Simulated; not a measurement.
# C3H6O (propylene oxide): levels of theory compared

Wanted: a comparison of 4 runs (HF/STO-3G, HF/3-21G, B3LYP/6-31G*, PBE/def2-TZVP) of C3H6O (propylene oxide). 

Program for the calculation: unnamed code.

7 further runs of the same task are left out: 2 for a known fault of the program, 2 that didn't finish, 3 set aside as unsound or not needed.

**Experimental background.**

Propylene oxide is a strained C–C–O ring with a methyl group on one carbon, which makes the molecule a chiral asymmetric top with a hindered threefold rotor.

The overall shape is fixed by the rotational constants, given here in Watson's A-reduction. For the main isotopologue in its first excited torsional state, v₂₄ = 1, millimetre and submillimetre spectra of the vapour at room temperature give A = 18014.52121 ± 0.00033, B = 6670.114709 ± 0.000091 and C = 5944.996211 ± 0.000098 MHz with the ERHAM program [2]. An XIAM fit shifts B up and C down by about 0.7 MHz each [2], far more than the fit errors.

With the ring CH₂ group deuterated (CH₃CHCD₂O), millimetre-wave spectra of the racemic gas give ground-state values of A = 15916.94408 ± 0.00033, B = 6246.89029 ± 0.00057 and C = 5545.60017 ± 0.00058 MHz from an XIAM fit [1]. Both sets include vibrational averaging, which typically lowers such constants by up to about 1 % from those of the equilibrium structure.

The methyl group turns against a barrier V₃ derived from torsional splittings. For the main isotopologue, earlier work quoted in the papers gives 895 ± 5 cm⁻¹ [1] and, for the ground state, 892.71 ± 0.58 cm⁻¹ [1, 2]. The first excited torsional state gives 894.508 ± 0.026 cm⁻¹ in an XIAM fit with the reduced rotational constant F₀ fixed [2], and 898.661 ± 0.089 cm⁻¹ in a quoted analysis [1]. The deuterated species gives 882.8 ± 1.7 cm⁻¹ with that constant fitted, which directly affects V₃ [1]. Since the Born–Oppenheimer potential is the same for both isotopologues, the lower value must reflect the effective model or vibrational averaging, not a different electronic barrier.

The polar ring gives dipole components of 0.95, 1.67 and 0.56 D along the principal axes a, b and c, quoted from earlier work [2].

Sources

[1] "The Millimeter-Wave Spectrum of Doubly Deuterated Propylene Oxide CH$_3$CHCD$_2$O" (2021, arXiv:2104.08151)
[2] "Deciphering the Rotational Spectrum of the First Excited Torsional State of Propylene Oxide" (2021, arXiv:2105.10248)

This is context; the session makes no direct comparison.

**1. The structure to begin with**

C3H6O: 10 atoms, total charge 0, spin state singlet. As SMILES, `CC1CO1`. The coordinates come from a PBE0-D4/def2-TZVP relaxation.

Bond lengths: C1–C2 1.495 Å, C2–C3 1.459 Å, C2–O4 1.420 Å, C3–O4 1.418 Å, C1–H5 1.091 Å, C1–H6 1.093 Å, C1–H7 1.093 Å, C2–H8 1.090 Å, C3–H9 1.088 Å, C3–H10 1.087 Å. Some angles: C1–C2–C3 122.2°, C1–C2–O4 116.7°, C3–C2–O4 59.0°, C2–C3–O4 59.1°, C2–O4–C3 61.9°, C1–C2–H8 115.7°, C3–C2–H8 117.1°, O4–C2–H8 113.3°, C2–C1–H5 110.5°, C2–C1–H6 110.6°.

**2. Energy and forces at HF/STO-3G (run 1)**

The input, molecule.yaml:

```yaml
crystal:
  periodic: [false, false, false]
  atoms:
    - {symbol: C, position_ang: [0.210800, 0.403200, -1.162600]}
    - {symbol: C, position_ang: [0.448800, -0.233800, 0.169000]}
    - {symbol: C, position_ang: [-0.546800, -0.202400, 1.234900]}
    - {symbol: O, position_ang: [-0.330600, -1.380700, 0.475800]}
    - {symbol: H, position_ang: [-0.858600, 0.462700, -1.372600]}
    - {symbol: H, position_ang: [0.629100, 1.412900, -1.185300]}
    - {symbol: H, position_ang: [0.685000, -0.176600, -1.958300]}
    - {symbol: H, position_ang: [1.492600, -0.328400, 0.468200]}
    - {symbol: H, position_ang: [-1.496300, 0.297800, 1.056000]}
    - {symbol: H, position_ang: [-0.234000, -0.254600, 2.274900]}
basis:
  gaussian:
    orbitals: STO-3G
total_charge: 0
hamiltonian:
  xc: hf
accuracy: high
output: {forces: true, orbitals: {seedname: orbitals}}
```

Command:

```sh
$ dft run molecule.yaml --threads 1 --pin off --max-ram 2610MiB --events-out events.jsonl --progress --plain --runs-dir runs
```

The log of the run:

```text
Warning: RAYON_NUM_THREADS=1 ignored (pool sized by the plan → 1); use --threads N
Functional definition: HF
  name "HF"
  exchange = exact_x
  correlation = 0
537 factors; integrals over basis functions are off by at most 3.0e-9 eV
mean field evaluation 1: about -5154.3294 eV, gradient 2.6e1 eV
mean field evaluation 2: about -5154.5593 eV, gradient 2.6e1 eV
mean field evaluation 4: about -5156.8846 eV, gradient 1.7e0 eV
mean field evaluation 8: about -5156.8965 eV, gradient 9.7e-6 eV
mean field -5156.89647287 eV, -189.5124499078 hartree, gradient 1.8e-8 eV, S^2 0.000000; 0 other end points of the search recorded, 0 dependent functions left out
the calculation of the forces begins
reference -5156.89647287 eV, -189.5124499078 hartree; 16, 16 occupied and 10, 10 virtual orbitals, 537 factors
Total energy: -5156.89647287 eV, -189.5124499078 hartree
Atom 0 at     0.210800     0.403200    -1.162600 Å, force    -0.123713     0.926203    -1.496774 eV/Å
Atom 1 at     0.448800    -0.233800     0.169000 Å, force     1.411601    -0.536691     0.157784 eV/Å
Atom 2 at    -0.546800    -0.202400     1.234900 Å, force    -1.082834     0.255056     1.145196 eV/Å
Atom 3 at    -0.330600    -1.380700     0.475800 Å, force    -0.289995    -1.078505    -0.187838 eV/Å
Atom 4 at    -0.858600     0.462700    -1.372600 Å, force     0.272444    -0.003710     0.034248 eV/Å
Atom 5 at     0.629100     1.412900    -1.185300 Å, force    -0.146659    -0.251061    -0.013628 eV/Å
Atom 6 at     0.685000    -0.176600    -1.958300 Å, force    -0.111660     0.134691     0.215365 eV/Å
Atom 7 at     1.492600    -0.328400     0.468200 Å, force     0.062331     0.206048    -0.071379 eV/Å
Atom 8 at    -1.496300     0.297800     1.056000 Å, force     0.048244     0.121097     0.180606 eV/Å
Atom 9 at    -0.234000    -0.254600     2.274900 Å, force    -0.039760     0.226871     0.036420 eV/Å
Dipole moment:     0.077940     0.301852     0.012968 e Å
```

Wall time 1.5 s (1 thread of Intel Xeon at 2.50GHz (Skylake/Cascade Lake), shared host); peak memory 0.082 GiB.

**3. Energy and gradient at HF/3-21G (run 2)**

The input, run.yaml:

```yaml
crystal:
  periodic: [false, false, false]
  atoms:
    - {symbol: C, position_ang: [0.210800, 0.403200, -1.162600]}
    - {symbol: C, position_ang: [0.448800, -0.233800, 0.169000]}
    - {symbol: C, position_ang: [-0.546800, -0.202400, 1.234900]}
    - {symbol: O, position_ang: [-0.330600, -1.380700, 0.475800]}
    - {symbol: H, position_ang: [-0.858600, 0.462700, -1.372600]}
    - {symbol: H, position_ang: [0.629100, 1.412900, -1.185300]}
    - {symbol: H, position_ang: [0.685000, -0.176600, -1.958300]}
    - {symbol: H, position_ang: [1.492600, -0.328400, 0.468200]}
    - {symbol: H, position_ang: [-1.496300, 0.297800, 1.056000]}
    - {symbol: H, position_ang: [-0.234000, -0.254600, 2.274900]}
basis:
  gaussian:
    orbitals: 3-21G.json
hamiltonian:
  xc: hf
magnetization:
  spin_polarized: false
output: {forces: true, orbitals: {seedname: orbitals}}
accuracy: high
```

The basis set 3-21G is read from a file made from the Basis Set Exchange's data (not shown).

Command:

```sh
$ dft run run.yaml --threads 1 --pin off --max-ram 2610MiB --events-out events.jsonl --progress --plain --runs-dir runs
```

The log of the run:

```text
Warning: RAYON_NUM_THREADS=1 ignored (pool sized by the plan → 1); use --threads N
[... 4 set-up lines as earlier in the session ...]
1142 factors; integrals over basis functions are off by at most 3.9e-9 eV
mean field evaluation 1: about -5190.9582 eV, gradient 2.6e1 eV
mean field evaluation 2: about -5190.9374 eV, gradient 2.6e1 eV
mean field evaluation 4: about -5192.5568 eV, gradient 3.0e0 eV
mean field evaluation 8: about -5192.5815 eV, gradient 1.3e-4 eV
mean field -5192.58154509 eV, -190.8238521239 hartree, gradient 2.0e-8 eV, S^2 0.000000; 0 other end points of the search recorded, 0 dependent functions left out
the calculation of the forces begins
reference -5192.58154509 eV, -190.8238521239 hartree; 16, 16 occupied and 32, 32 virtual orbitals, 1142 factors
Total energy: -5192.58154509 eV, -190.8238521239 hartree
Atom 0 at     0.210800     0.403200    -1.162600 Å, force    -0.144594     0.306079    -0.522291 eV/Å
Atom 1 at     0.448800    -0.233800     0.169000 Å, force     1.932574     0.911894    -0.130259 eV/Å
Atom 2 at    -0.546800    -0.202400     1.234900 Å, force    -0.959751     1.544611     1.557963 eV/Å
Atom 3 at    -0.330600    -1.380700     0.475800 Å, force    -0.628339    -2.522077    -0.623884 eV/Å
Atom 4 at    -0.858600     0.462700    -1.372600 Å, force     0.297992    -0.040774     0.038089 eV/Å
Atom 5 at     0.629100     1.412900    -1.185300 Å, force    -0.136908    -0.288435     0.031826 eV/Å
Atom 6 at     0.685000    -0.176600    -1.958300 Å, force    -0.164454     0.138699     0.239084 eV/Å
Atom 7 at     1.492600    -0.328400     0.468200 Å, force    -0.540366     0.100575    -0.178005 eV/Å
Atom 8 at    -1.496300     0.297800     1.056000 Å, force     0.501397    -0.233807     0.129776 eV/Å
Atom 9 at    -0.234000    -0.254600     2.274900 Å, force    -0.157551     0.083235    -0.542298 eV/Å
Dipole moment:     0.128691     0.518885     0.050358 e Å
```

It took 2.3 s on 1 thread of Intel Xeon at 2.50GHz (Skylake/Cascade Lake), shared host; peak memory 0.11 GiB.

Run 3 isn't shown in full; the table further down has it.

**4. Energy and forces at PBE/def2-TZVP (run 4)**

Edit molecule.yaml of step 2 so:

```diff
@@ -1 +1,4 @@
+basis:
+  gaussian:
+    orbitals: def2-TZVP
 crystal:
@@ -13,8 +16,4 @@
     - {symbol: H, position_ang: [-0.234000, -0.254600, 2.274900]}
-basis:
-  gaussian:
-    orbitals: STO-3G
-total_charge: 0
 hamiltonian:
-  xc: hf
+  xc: {name: PBE}
 accuracy: high
```

Command:

```sh
$ dft run molecule.yaml --threads 1 --pin off --max-ram 2610MiB --events-out events.jsonl --progress --plain --runs-dir runs
```

The log of the run:

```text
Warning: RAYON_NUM_THREADS=1 ignored (pool sized by the plan → 1); use --threads N
Functional definition: PBE
  name "PBE"
  parameter kappa = 0.804
  parameter beta = 0.06672455060314922
  exchange = pbe_x(kappa = kappa, mu = beta*pi^2/3)
  correlation = pbe_c(beta = beta)
3020 factors; integrals over basis functions are off by at most 3.8e-9 eV
mean field evaluation 1: about -5239.4803 eV, gradient 6.9e1 eV
mean field evaluation 2: about -5224.5008 eV, gradient 1.0e2 eV
mean field evaluation 4: about -5250.0247 eV, gradient 1.2e1 eV
mean field evaluation 8: about -5250.2711 eV, gradient 2.3e-1 eV
mean field evaluation 16: about -5250.2712 eV, gradient 4.7e-6 eV
mean field -5250.27118406 eV, -192.9439072525 hartree, gradient 1.7e-8 eV, S^2 0.000000; 0 other end points of the search recorded, 0 dependent functions left out
the calculation of the forces begins
reference -5250.27118767 eV, -192.9439073851 hartree; 16, 16 occupied and 144, 144 virtual orbitals, 3020 factors
Total energy: -5250.27118767 eV, -192.9439073851 hartree
Atom 0 at     0.210800     0.403200    -1.162600 Å, force     0.023418     0.012784    -0.005595 eV/Å
Atom 1 at     0.448800    -0.233800     0.169000 Å, force     0.305803     0.325062    -0.230311 eV/Å
Atom 2 at    -0.546800    -0.202400     1.234900 Å, force    -0.173295     0.295989     0.343586 eV/Å
Atom 3 at    -0.330600    -1.380700     0.475800 Å, force    -0.232553    -0.930785    -0.166862 eV/Å
Atom 4 at    -0.858600     0.462700    -1.372600 Å, force    -0.238826     0.023593    -0.057664 eV/Å
Atom 5 at     0.629100     1.412900    -1.185300 Å, force     0.093169     0.232059    -0.025951 eV/Å
Atom 6 at     0.685000    -0.176600    -1.958300 Å, force     0.106267    -0.118684    -0.188524 eV/Å
Atom 7 at     1.492600    -0.328400     0.468200 Å, force     0.284671    -0.002362     0.074898 eV/Å
Atom 8 at    -1.496300     0.297800     1.056000 Å, force    -0.243549     0.147336    -0.029291 eV/Å
Atom 9 at    -0.234000    -0.254600     2.274900 Å, force     0.074897     0.015007     0.285713 eV/Å
Dipole moment:     0.092942     0.356659     0.015045 e Å
```

It took 45 s on 1 thread of Intel Xeon at 2.50GHz (Skylake/Cascade Lake), shared host; peak memory 0.61 GiB.

**5. All runs side by side**

```
run                               level  Cartesian functions  energy (Eh)  dipole moment (D)  HOMO energy (eV)  LUMO energy (eV)  wall time
  1                           HF/STO-3G                   no  -189.512450               1.50             -9.71             12.47      1.5 s
  2                            HF/3-21G                   no  -190.823852               2.58            -11.63              7.48      2.3 s
  3  B3LYP/6-31G* (Cartesian functions)                  yes  -193.108024               1.93             -7.15              2.90       14 s
  4                       PBE/def2-TZVP                   no  -192.943907               1.77             -6.10              0.80       45 s
```

**6. Summary of results**

```
                       quantity          value
            run 4: total energy  -192.94391 Eh
           run 4: dipole moment         1.77 D
             run 4: HOMO energy       -6.10 eV
             run 4: LUMO energy        0.80 eV
           run 4: HOMO–LUMO gap        6.90 eV
run 4: largest force on an atom     0.974 eV/Å
```

**Reading.** The dipole moment (its size) runs from 1.50 D (HF/STO-3G) to 2.58 D (HF/3-21G). The HOMO–LUMO gap runs from 6.90 eV (PBE/def2-TZVP) to 22.18 eV (HF/STO-3G). The two ends differ in method and basis. Totals of different functionals can't be ranked against each other. In run 1 the basis is minimal, so the values are rough. All runs together took 63 s, the longest 45 s.
